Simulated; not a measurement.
**Question.** Au (fcc (Cu type), space group No. 225) is relaxed with the unnamed program at the PBE+D3(BJ) level (PAW). What lattice parameters of the conventional cell result?

**Answer.** a = 4.102 Å.

Measured, for comparison: a (Å) 4.062 [static lattice; 0 K; as given in Daniel Mejia-Rodriguez, S. B. Trickey, Physical review. B. (2018), arXiv:1807.09216] against 4.102. The calculation is for a static lattice.

Space group Fm-3m (fcc (Cu type)). The cell was relaxed with PBE+D3(BJ) under the symmetry of its start. The pairwise dispersion correction was not fitted to metals. Scalar-relativistic: spin–orbit coupling is off unless named, which matters more the heavier the elements.

Potentials: the later of the program's two PAW sets.
